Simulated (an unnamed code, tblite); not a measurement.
# The cluster MnO2−: spin states and exact exchange

Aim: set other spin states of the cluster MnO2− against its singlet, on many levels of theory.

Computed with the unnamed code, Gaussian basis. Level: as each input shows.

Plan: triplet, relaxed (GFN1-xTB, GFN2-xTB, PBE0-D4/def2-TZVPD, PBE-D4/def2-TZVPD, r2SCAN-D4/def2-TZVPD, B3LYP-D4/def2-TZVPD, HSE06-D4/def2-TZVPD, BHLYP-D4/def2-TZVPD, ωB97M-V/def2-TZVPD, HF/def2-TZVPD, HF/6-31G, B3LYP-D4/6-31G, CCSD(T)/def2-TZVPPD, MP2/def2-TZVPD, RPA/def2-TZVPD); quintet, relaxed (GFN1-xTB, GFN2-xTB, PBE0-D4/def2-TZVPD, PBE-D4/def2-TZVPD, r2SCAN-D4/def2-TZVPD, B3LYP-D4/def2-TZVPD, HSE06-D4/def2-TZVPD, BHLYP-D4/def2-TZVPD, ωB97M-V/def2-TZVPD, HF/def2-TZVPD, HF/6-31G, B3LYP-D4/6-31G, CCSD(T)/def2-TZVPPD, MP2/def2-TZVPD, RPA/def2-TZVPD); broken-symmetry singlet, at the geometry of the singlet (PBE0-D4/def2-TZVPD, PBE-D4/def2-TZVPD, r2SCAN-D4/def2-TZVPD); the singlet's energies come from earlier runs.

1 further run of the same task is left out (it didn't finish). Runs told in other sessions of the task aren't counted.

## Step 1: The relaxed structure

The geometry is that of the singlet, from an earlier relaxation (PBE0-D4/def2-TZVPD). At that level it is the lowest of the isomers that a small search found.

3 atoms, charge -1, spin multiplicity 1.

Atoms are counted from 1 here; the program's logs count them from 0.

Bond lengths: Mn1–O2 1.588 Å, Mn1–O3 1.588 Å. Angles: O2–Mn1–O3 126.5°.

No spin-orbit coupling is included. The ion is computed in the gas phase, without counter-ions or solvent.

## Step 2: Relaxing the triplet

in.yaml

```yaml
crystal:
  periodic: [false, false, false]
  atoms:
    - {symbol: Mn, position_ang: [-0.096161, -0.358549, 0.299287]}
    - {symbol: O, position_ang: [-0.906019, -0.329918, -1.066211]}
    - {symbol: O, position_ang: [1.002180, 0.688466, 0.766923]}
basis:
  gaussian: {orbitals: def2-TZVPD}
total_charge: -1
magnetization: {spin_polarized: true, initial_magnetization: 2}
hamiltonian: {xc: pbe0, dispersion: d4}
scf: {lower_state_search: "off"}
output: {orbitals: {seedname: orbitals}}
relax: {f_tol: 0.02, max_steps: 100}
```

On the command line:

```sh
$ dft run in.yaml --threads 4 --pin off --events-out ev --progress --plain --max-ram 3916MiB
```

Log, cut to the lines that bear on the results:

```text
Functional definition: PBE0
  name "PBE0"
  cite "Adamo & Barone, J. Chem. Phys. 110, 6158 (1999) doi:10.1063/1.478522"
  cite "Perdew, Burke & Ernzerhof, Phys. Rev. Lett. 77, 3865 (1996) doi:10.1103/PhysRevLett.77.3865"
  parent pbe
[...]
910 factors; their error is unknown
[...]
mean field -35406.03528660 eV, -1301.1477977100 hartree, gradient 2.3e-6 eV, S^2 2.071233; 0 other end points of the search recorded, 0 dependent functions left out
[...]
reference -35406.03531810 eV, -1301.1477988675 hartree; 22, 20 occupied and 106, 108 virtual orbitals, 910 factors
[...]
relax step   5: F+E_penalty+E_count = -35406.15629629 eV  Δ(F+E_penalty+E_count) = -2.815e-4 eV  max|allowed force component| = 8.152e-3 eV/Å  Δτ_max = 0.0087 Å  (37 SCF iters, accepted)
Total energy: -35406.15632766 eV, -1301.1522458868 hartree
Atom 0 at    -0.072068    -0.268713     0.224299 Å, force     0.002186     0.008152    -0.006805 eV/Å
Atom 1 at    -0.986782    -0.411509    -1.094730 Å, force     0.002655    -0.002076     0.007003 eV/Å
Atom 2 at     1.058849     0.680221     0.870430 Å, force    -0.004842    -0.006077    -0.000199 eV/Å
Dipole moment:    -0.069952    -0.260825     0.217716 e Å
Checks for a lower state left out: stability, starts, cluster_reference, orbital_swaps, neighbouring_geometries, increment
```

It took 15 s on 4 threads of Arm Neoverse N1, shared host.

Relaxation path:

```tsv
step	energy from step 1 (eV)	largest force component (eV/Å)
1	0.0000	0.5001
2	-0.0251	0.3591
3	-0.0710	0.1096
4	-0.0731	0.0211
5	-0.0734	0.0082
```

Distances of close pairs at the start and the end, largest changes first:

```tsv
bond	before (Å)	after (Å)	change (Å)
Mn1–O3	1.588	1.612	+0.024
Mn1–O2	1.588	1.611	+0.024
```

## Step 3: Triplet, GFN1-xTB

Tight binding, by tblite at 300 K electronic temperature and without a spin-polarisation term:

```python
tblite.interface.Calculator('GFN1-xTB', numbers, positions, charge=-1, uhf=2).singlepoint()
```

Energy -323.9977 eV.

## Step 4: Triplet, GFN2-xTB

Tight binding, by tblite at 300 K electronic temperature and without a spin-polarisation term:

```python
tblite.interface.Calculator('GFN2-xTB', numbers, positions, charge=-1, uhf=2).singlepoint()
```

Energy -302.5564 eV.

## Step 5: Triplet, PBE0-D4/def2-TZVPD

start.molden holds the orbitals of an earlier run on this state, given as this run's starting guess.

in.yaml

```yaml
crystal:
  periodic: [false, false, false]
  atoms:
    - {symbol: Mn, position_ang: [-0.072068, -0.268713, 0.224299]}
    - {symbol: O, position_ang: [-0.986782, -0.411509, -1.094730]}
    - {symbol: O, position_ang: [1.058849, 0.680221, 0.870430]}
basis:
  gaussian: {orbitals: def2-TZVPD, initial_orbitals: start.molden}
total_charge: -1
magnetization: {spin_polarized: true, initial_magnetization: 2}
hamiltonian: {xc: pbe0, dispersion: d4}
output: {orbitals: {seedname: orbitals}}
```

Launched as before.

Log, cut to the lines that bear on the results:

```text
Functional definition: PBE0
  name "PBE0"
  cite "Adamo & Barone, J. Chem. Phys. 110, 6158 (1999) doi:10.1063/1.478522"
  cite "Perdew, Burke & Ernzerhof, Phys. Rev. Lett. 77, 3865 (1996) doi:10.1103/PhysRevLett.77.3865"
  parent pbe
[...]
910 factors; their error is unknown
[...]
mean field -35406.12166314 eV, -1301.1509719892 hartree, gradient 6.3e-6 eV, S^2 2.293148; 11 other end points of the search recorded, 0 dependent functions left out
reference -35406.12169462 eV, -1301.1509731462 hartree; 22, 20 occupied and 106, 108 virtual orbitals, 910 factors
Total energy: -35406.16828682 eV, -1301.1526853779 hartree
```

Wall time 27 s (4 threads of Arm Neoverse N1, shared host).

From the report: HOMO -0.53 eV, LUMO 2.93 eV (over both spins); ⟨S²⟩ 2.293 (pure: 2.00); the next solution that the search met lies 0.012 eV higher. Doubts: spin contamination.

## Step 6: Triplet, PBE-D4/def2-TZVPD

Edit in.yaml of step 5 so:

```diff
@@ -10,3 +10,4 @@
 magnetization: {spin_polarized: true, initial_magnetization: 2}
-hamiltonian: {xc: pbe0, dispersion: d4}
+hamiltonian: {xc: pbe, dispersion: d4}
+scf: {omitted_lower_state_checks: [starts]}
 output: {orbitals: {seedname: orbitals}}
```

Launched as before.

Log, cut to the lines that bear on the results:

```text
Functional definition: PBE
  name "PBE"
  cite "Perdew, Burke & Ernzerhof, Phys. Rev. Lett. 77, 3865 (1996) doi:10.1103/PhysRevLett.77.3865"
  parent pbe
[...]
822 factors; their error is unknown
[...]
mean field -35407.74915298 eV, -1301.2107811377 hartree, gradient 2.4e-6 eV, S^2 2.040273; 0 other end points of the search recorded, 0 dependent functions left out
reference -35407.74919137 eV, -1301.2107825484 hartree; 22, 20 occupied and 106, 108 virtual orbitals, 822 factors
Total energy: -35407.80496331 eV, -1301.2128321293 hartree
Checks for a lower state left out: starts
```

Run time: 4.1 s. Hardware: 4 threads of Arm Neoverse N1, shared host.

HOMO 1.27 eV, LUMO 1.76 eV (over both spins); ⟨S²⟩ 2.040 (pure: 2.00). Doubts: highest occupied level lies above zero.

## Step 7: Triplet, r2SCAN-D4/def2-TZVPD

Edit in.yaml of step 6 so:

```diff
@@ -10,3 +10,3 @@
 magnetization: {spin_polarized: true, initial_magnetization: 2}
-hamiltonian: {xc: pbe, dispersion: d4}
+hamiltonian: {xc: r2scan, dispersion: d4}
 scf: {omitted_lower_state_checks: [starts]}
```

The command is unchanged.

Log, cut to the lines that bear on the results:

```text
Functional definition: r2SCAN
  name "r2SCAN"
  cite "Furness, Kaplan, Ning, Perdew & Sun, J. Phys. Chem. Lett. 11, 8208 (2020) doi:10.1021/acs.jpclett.0c02405"
  cite "Furness, Kaplan, Ning, Perdew & Sun, J. Phys. Chem. Lett. 11, 9248 (2020) doi:10.1021/acs.jpclett.0c03077"
  parent r2scan
[...]
822 factors; their error is unknown
[...]
mean field -35414.95801577 eV, -1301.4757019587 hartree, gradient 4.7e-6 eV, S^2 2.070783; 0 other end points of the search recorded, 0 dependent functions left out
reference -35414.95804363 eV, -1301.4757029827 hartree; 22, 20 occupied and 106, 108 virtual orbitals, 822 factors
Total energy: -35414.97009871 eV, -1301.4761459985 hartree
Checks for a lower state left out: starts
```

Wall time 14 s (4 threads of Arm Neoverse N1, shared host).

Report: HOMO 1.15 eV, LUMO 2.02 eV (over both spins); ⟨S²⟩ 2.071 (pure: 2.00). Doubts: highest occupied level lies above zero.

## Step 8: Triplet, B3LYP-D4/def2-TZVPD

Edit in.yaml of step 7 so:

```diff
@@ -10,3 +10,3 @@
 magnetization: {spin_polarized: true, initial_magnetization: 2}
-hamiltonian: {xc: r2scan, dispersion: d4}
+hamiltonian: {xc: {name: B3LYP}, dispersion: d4}
 scf: {omitted_lower_state_checks: [starts]}
```

Same command.

Log, cut to the lines that bear on the results:

```text
Functional definition: B3LYP
  name "B3LYP"
  cite "Stephens, Devlin, Chabalowski & Frisch, J. Phys. Chem. 98, 11623 (1994) doi:10.1021/j100096a001"
  cite "Becke, Phys. Rev. A 38, 3098 (1988) doi:10.1103/PhysRevA.38.3098"
  cite "Lee, Yang & Parr, Phys. Rev. B 37, 785 (1988) doi:10.1103/PhysRevB.37.785"
  cite "Vosko, Wilk & Nusair, Can. J. Phys. 58, 1200 (1980) doi:10.1139/p80-159"
[...]
887 factors; their error is unknown
[...]
mean field -35417.66626014 eV, -1301.5752281037 hartree, gradient 1.8e-6 eV, S^2 2.054168; 0 other end points of the search recorded, 0 dependent functions left out
reference -35417.66645794 eV, -1301.5752353726 hartree; 22, 20 occupied and 106, 108 virtual orbitals, 887 factors
Total energy: -35417.75819858 eV, -1301.5786067792 hartree
Checks for a lower state left out: starts
```

Run time: 10 s. Hardware: 4 threads of Arm Neoverse N1, shared host.

HOMO -0.10 eV, LUMO 2.50 eV (over both spins); ⟨S²⟩ 2.054 (pure: 2.00).

## Step 9: Triplet, HSE06-D4/def2-TZVPD

Edit in.yaml of step 8 so:

```diff
@@ -10,3 +10,3 @@
 magnetization: {spin_polarized: true, initial_magnetization: 2}
-hamiltonian: {xc: {name: B3LYP}, dispersion: d4}
+hamiltonian: {xc: hse06, dispersion: d4}
 scf: {omitted_lower_state_checks: [starts]}
```

Same command.

Log, cut to the lines that bear on the results:

```text
Functional definition: HSE06
  name "HSE06"
  cite "Heyd, Scuseria & Ernzerhof, J. Chem. Phys. 118, 8207 (2003) doi:10.1063/1.1564060"
  cite "Krukau, Vydrov, Izmaylov & Scuseria, J. Chem. Phys. 125, 224106 (2006) doi:10.1063/1.2404663"
  cite "Heyd & Scuseria, J. Chem. Phys. 120, 7274 (2004) doi:10.1063/1.1668634"
  cite "Ernzerhof & Perdew, J. Chem. Phys. 109, 3313 (1998) doi:10.1063/1.476928"
[...]
910 factors; their error is unknown
56 factors; integrals over basis functions are off by at most 4.1e-5 eV
[...]
mean field -35405.75898895 eV, -1301.1376439586 hartree, gradient 3.1e-6 eV, S^2 2.295272; 0 other end points of the search recorded, 0 dependent functions left out
reference -35405.75903098 eV, -1301.1376455030 hartree; 22, 20 occupied and 106, 108 virtual orbitals, 910 factors
Total energy: -35405.80269853 eV, -1301.1392502559 hartree
Checks for a lower state left out: starts
```

Run time: 8.5 s. Hardware: 4 threads of Arm Neoverse N1, shared host.

From the report: HOMO -0.11 eV, LUMO 2.58 eV (over both spins); ⟨S²⟩ 2.295 (pure: 2.00). Doubts: spin contamination.

## Step 10: Triplet, BHLYP-D4/def2-TZVPD

Edit in.yaml of step 9 so:

```diff
@@ -10,3 +10,3 @@
 magnetization: {spin_polarized: true, initial_magnetization: 2}
-hamiltonian: {xc: hse06, dispersion: d4}
+hamiltonian: {xc: {name: BHLYP}, dispersion: d4}
 scf: {omitted_lower_state_checks: [starts]}
```

Same command.

Log, cut to the lines that bear on the results:

```text
Functional definition: BHLYP
  name "BHLYP"
  cite "Becke, J. Chem. Phys. 98, 1372 (1993) doi:10.1063/1.464304"
  cite "Becke, Phys. Rev. A 38, 3098 (1988) doi:10.1103/PhysRevA.38.3098"
  cite "Lee, Yang & Parr, Phys. Rev. B 37, 785 (1988) doi:10.1103/PhysRevB.37.785"
[...]
990 factors; their error is unknown
[...]
mean field -35412.08856121 eV, -1301.3702514488 hartree, gradient 5.0e-6 eV, S^2 2.537337; 1 other end points of the search recorded, 0 dependent functions left out
reference -35412.08869507 eV, -1301.3702563679 hartree; 22, 20 occupied and 106, 108 virtual orbitals, 990 factors
Total energy: -35412.16403426 eV, -1301.3730250322 hartree
Checks for a lower state left out: starts
```

Wall time 24 s (4 threads of Arm Neoverse N1, shared host).

HOMO -2.20 eV, LUMO 3.24 eV (over both spins); ⟨S²⟩ 2.537 (pure: 2.00); the next solution that the search met lies 0.005 eV higher. Doubts: spin contamination.

## Step 11: Triplet, ωB97M-V/def2-TZVPD

Edit in.yaml of step 10 so:

```diff
@@ -10,3 +10,3 @@
 magnetization: {spin_polarized: true, initial_magnetization: 2}
-hamiltonian: {xc: {name: BHLYP}, dispersion: d4}
+hamiltonian: {xc: {name: wB97M-V}}
 scf: {omitted_lower_state_checks: [starts]}
```

The command is unchanged.

Log, cut to the lines that bear on the results:

```text
Functional definition: wB97M-V
  name "wB97M-V"
  cite "Mardirossian & Head-Gordon, J. Chem. Phys. 144, 214110 (2016) doi:10.1063/1.4952647"
  cite "Becke, J. Chem. Phys. 107, 8554 (1997) doi:10.1063/1.475007"
  cite "Vydrov & Van Voorhis, J. Chem. Phys. 133, 244103 (2010) doi:10.1063/1.3521275"
  # Of w^i u^j: cxij and so on, Table III.
[...]
  gx(w, u) = 1 - cx + cx01*u + cx10*w
[...]
834 factors; their error is unknown
187 factors; integrals over basis functions are off by at most 4.5e-5 eV
[...]
mean field -35413.28040753 eV, -1301.4140509930 hartree, gradient 5.6e-6 eV, S^2 2.053787; 0 other end points of the search recorded, 0 dependent functions left out
reference -35413.28045161 eV, -1301.4140526130 hartree; 22, 20 occupied and 106, 108 virtual orbitals, 834 factors
Total energy: -35413.28045161 eV, -1301.4140526130 hartree
Checks for a lower state left out: starts
```

It took 41 s on 4 threads of Arm Neoverse N1, shared host; peak memory 0.57 GiB.

Report: HOMO -3.03 eV, LUMO 4.01 eV (over both spins); ⟨S²⟩ 2.054 (pure: 2.00).

## Step 12: Triplet, HF/def2-TZVPD

Edit in.yaml of step 11 so:

```diff
@@ -10,3 +10,3 @@
 magnetization: {spin_polarized: true, initial_magnetization: 2}
-hamiltonian: {xc: {name: wB97M-V}}
+hamiltonian: {xc: hf}
 scf: {omitted_lower_state_checks: [starts]}
```

Same command.

Log, cut to the lines that bear on the results:

```text
Functional definition: HF
  name "HF"
  cite "Fock, Z. Phys. 61, 126 (1930) doi:10.1007/BF01340294"
  parent pbe
[...]
1058 factors; their error is unknown
[...]
mean field -35359.63298757 eV, -1299.4425446730 hartree, gradient 6.8e-6 eV, S^2 3.842194; 0 other end points of the search recorded, 0 dependent functions left out
reference -35359.63298757 eV, -1299.4425446730 hartree; 22, 20 occupied and 106, 108 virtual orbitals, 1058 factors
Total energy: -35359.63298757 eV, -1299.4425446730 hartree
Checks for a lower state left out: starts
```

Run time: 5 s. Hardware: 4 threads of Arm Neoverse N1, shared host.

Report: HOMO -1.57 eV, LUMO 5.11 eV (over both spins); ⟨S²⟩ 3.842 (pure: 2.00). Doubts: spin contamination.

## Step 13: Triplet, HF/6-31G

Edit in.yaml of step 12 so:

```diff
@@ -7,3 +7,3 @@
 basis:
-  gaussian: {orbitals: def2-TZVPD, initial_orbitals: start.molden}
+  gaussian: {orbitals: 6-31G}
 total_charge: -1
```

Same command.

Log, cut to the lines that bear on the results:

```text
Functional definition: HF
  name "HF"
  cite "Fock, Z. Phys. 61, 126 (1930) doi:10.1007/BF01340294"
  parent pbe
[...]
428 factors; integrals over basis functions are off by at most 3.1e-4 eV
[...]
mean field -35355.03218554 eV, -1299.2734683169 hartree, gradient 2.6e-6 eV, S^2 4.421625; 1 other end points of the search recorded, 0 dependent functions left out
reference -35355.03218554 eV, -1299.2734683169 hartree; 22, 20 occupied and 25, 27 virtual orbitals, 428 factors
Total energy: -35355.03218554 eV, -1299.2734683169 hartree
Checks for a lower state left out: starts
```

It took 0.85 s on 4 threads of Arm Neoverse N1, shared host.

Report: HOMO 0.07 eV, LUMO 5.89 eV (over both spins); ⟨S²⟩ 4.422 (pure: 2.00); the next solution that the search met lies 0.017 eV higher. Doubts: spin contamination, highest occupied level lies above zero.

## Step 14: Triplet, B3LYP-D4/6-31G

Edit in.yaml of step 13 so:

```diff
@@ -10,3 +10,3 @@
 magnetization: {spin_polarized: true, initial_magnetization: 2}
-hamiltonian: {xc: hf}
+hamiltonian: {xc: {name: B3LYP}, dispersion: d4}
 scf: {omitted_lower_state_checks: [starts]}
```

The command is unchanged.

Log, cut to the lines that bear on the results:

```text
Functional definition: B3LYP
  name "B3LYP"
  cite "Stephens, Devlin, Chabalowski & Frisch, J. Phys. Chem. 98, 11623 (1994) doi:10.1021/j100096a001"
  cite "Becke, Phys. Rev. A 38, 3098 (1988) doi:10.1103/PhysRevA.38.3098"
  cite "Lee, Yang & Parr, Phys. Rev. B 37, 785 (1988) doi:10.1103/PhysRevB.37.785"
  cite "Vosko, Wilk & Nusair, Can. J. Phys. 58, 1200 (1980) doi:10.1139/p80-159"
[...]
428 factors; integrals over basis functions are off by at most 3.1e-4 eV
[...]
mean field -35410.89291547 eV, -1301.3263122784 hartree, gradient 1.5e-5 eV, S^2 2.150148; 0 other end points of the search recorded, 0 dependent functions left out
reference -35410.89311228 eV, -1301.3263195107 hartree; 22, 20 occupied and 25, 27 virtual orbitals, 428 factors
Total energy: -35410.98485292 eV, -1301.3296909174 hartree
Checks for a lower state left out: starts
```

Run time: 1.7 s. Hardware: 4 threads of Arm Neoverse N1, shared host.

Report: HOMO 0.45 eV, LUMO 2.66 eV (over both spins); ⟨S²⟩ 2.150 (pure: 2.00). Doubts: spin contamination, highest occupied level lies above zero.

## Step 15: Triplet, CCSD(T)/def2-TZVPPD

in.yaml

```yaml
crystal:
  periodic: [false, false, false]
  atoms:
    - {symbol: Mn, position_ang: [-0.072068, -0.268713, 0.224299]}
    - {symbol: O, position_ang: [-0.986782, -0.411509, -1.094730]}
    - {symbol: O, position_ang: [1.058849, 0.680221, 0.870430]}
basis:
  gaussian: {orbitals: "def2-TZVPPD.json", initial_orbitals: start.molden}
total_charge: -1
magnetization: {spin_polarized: true, initial_magnetization: 2}
correlation: {method: ccsd_t}
scf: {omitted_lower_state_checks: [starts, cluster_reference]}
output: {orbitals: {seedname: orbitals}}
```

Launched as before.

Log, cut to the lines that bear on the results:

```text
Functional definition: HF
  name "HF"
  cite "Fock, Z. Phys. 61, 126 (1930) doi:10.1007/BF01340294"
  parent pbe
[...]
971 factors; integrals over basis functions are off by at most 8.2e-4 eV
[...]
mean field -35359.76955319 eV, -1299.4475633670 hartree, gradient 6.8e-9 eV, S^2 3.812381; 0 other end points of the search recorded, 0 dependent functions left out
[...]
second order -27.91038287 eV of doubles, -0.00000000 eV of singles
cycle   1  -26.06228197 eV  change     1.8e0 eV  update   2.8e-1
[...]
cycle  36  -29.38064598 eV  change    2.0e-5 eV  update   2.6e-5
perturbative correction -2.00125987 eV, -0.0735449437 hartree
WARN: the results are in doubt because among natural orbitals full CI differs from the method by -0.111 eV
Total energy: -35391.15145903 eV, -1300.6008271355 hartree
In doubt: among natural orbitals full CI differs from the method by -0.111 eV
Checks for a lower state left out: starts, cluster_reference
```

It took 85 s on 4 threads of Arm Neoverse N1, shared host; peak memory 1.7 GiB.

From the report: Hartree-Fock HOMO -1.63 eV, LUMO 4.95 eV (over both spins); ⟨S²⟩ 3.812 (pure: 2.00); T1 0.122. Doubts: state flagged by the program, large T1 diagnostic, spin contamination.

## Step 16: Triplet, MP2/def2-TZVPD

in.yaml

```yaml
crystal:
  periodic: [false, false, false]
  atoms:
    - {symbol: Mn, position_ang: [-0.072068, -0.268713, 0.224299]}
    - {symbol: O, position_ang: [-0.986782, -0.411509, -1.094730]}
    - {symbol: O, position_ang: [1.058849, 0.680221, 0.870430]}
basis:
  gaussian: {orbitals: def2-TZVPD, initial_orbitals: start.molden}
total_charge: -1
magnetization: {spin_polarized: true, initial_magnetization: 2}
correlation: {method: mp2}
scf: {omitted_lower_state_checks: [starts]}
output: {orbitals: {seedname: orbitals}}
```

Same command.

Log, cut to the lines that bear on the results:

```text
Functional definition: HF
  name "HF"
  cite "Fock, Z. Phys. 61, 126 (1930) doi:10.1007/BF01340294"
  parent pbe
[...]
930 factors; integrals over basis functions are off by at most 6.9e-4 eV
[...]
mean field -35359.63322032 eV, -1299.4425532264 hartree, gradient 3.2e-9 eV, S^2 3.842207; 0 other end points of the search recorded, 0 dependent functions left out
7 core orbitals not correlated: weight in the atoms' cores, before any rotation towards them, 1.000 or more for the frozen orbitals, at most 0.000 for the correlated occupied ones
reference -35359.63322032 eV, -1299.4425532264 hartree; 15, 13 occupied and 106, 108 virtual orbitals, 930 factors
second order -25.22538235 eV of doubles, -0.00000000 eV of singles
Total energy: -35384.85860267 eV, -1300.3695689294 hartree
Checks for a lower state left out: starts
```

Wall time 9 s (4 threads of Arm Neoverse N1, shared host).

Report: Hartree-Fock HOMO -1.57 eV, LUMO 5.11 eV (over both spins); ⟨S²⟩ 3.842 (pure: 2.00). Doubts: spin contamination.

## Step 17: Triplet, RPA/def2-TZVPD

Edit in.yaml of step 16 so:

```diff
@@ -10,4 +10,4 @@
 magnetization: {spin_polarized: true, initial_magnetization: 2}
-correlation: {method: mp2}
+hamiltonian: {xc: pbe}
+correlation: {method: rpa}
 scf: {omitted_lower_state_checks: [starts]}
-output: {orbitals: {seedname: orbitals}}
```

Same command.

Log, cut to the lines that bear on the results:

```text
Functional definition: PBE
  name "PBE"
  cite "Perdew, Burke & Ernzerhof, Phys. Rev. Lett. 77, 3865 (1996) doi:10.1103/PhysRevLett.77.3865"
  parent pbe
[...]
930 factors; integrals over basis functions are off by at most 6.9e-4 eV
[...]
mean field -35407.74914470 eV, -1301.2107808332 hartree, gradient 1.5e-6 eV, S^2 2.040274; 0 other end points of the search recorded, 0 dependent functions left out
7 core orbitals not correlated: weight in the atoms' cores, before any rotation towards them, 1.000 or more for the frozen orbitals, at most 0.000 for the correlated occupied ones
reference -35354.97314568 eV, -1299.2712986422 hartree; 15, 13 occupied and 106, 108 virtual orbitals, 930 factors
Total energy: -35398.15414894 eV, -1300.8581712429 hartree
Checks for a lower state left out: starts
```

Run time: 4.3 s. Hardware: 4 threads of Arm Neoverse N1, shared host.

Report: ⟨S²⟩ 2.040 (pure: 2.00).

(Part 1 of 3 ends here.)
